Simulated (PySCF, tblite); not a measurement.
**Zinc-blende BP, bulk modulus**

Reference value: 176 GPa (measured, 0 K, zero-point effect removed, sources range from 168 to 176; as tabulated in Goldzak et al. (2022), arXiv:2208.04865).

| level (code) | value (GPa) | cell (Å³/atom) | error (%) |
|---|---|---|---|
| GFN1-xTB (tblite) | 164 | 11.96 | -6.8 |
| IPEA1-xTB (tblite) | 231 | 11.58 | +31 |
| PBE (PySCF) | 160 ± 5 | 11.76 | -9.1 |
| Hartree–Fock (PySCF) | 174 ± 5 | 11.98 | -1.1 |
| MP2 (PySCF) | 179 ± 5 | 11.31 | +1.7 |

Leaving aside IPEA1-xTB, which was refitted to ionisation energies, not structures: against 176 GPa, Hartree–Fock (-1.1 %) and MP2 (+1.7 %) come out nearest, and PBE (-9.1 %) and GFN1-xTB (-6.8 %) farthest off. This order is not firm: against the lowest of the sources, 168 GPa, MP2 would be the farthest off of these four. Within 10 %: GFN1-xTB, PBE, Hartree–Fock, MP2. Of the first-principles levels, DFT without exact exchange (PBE) would do here if a miss of up to about 10 % is acceptable.

A ± on a computed value is a rough bar: the spread of its extrapolation, a floor set from checks against published values, or a statistical error. GFN1-xTB: the method was fitted mainly to molecules. GFN1-xTB, IPEA1-xTB: the run uses a supercell at the zone centre in place of a k mesh. IPEA1-xTB: this parameter set was refitted to ionisation energies, not structures. Each level is taken at its own relaxed cell.

Differences are worked out from the printed values.
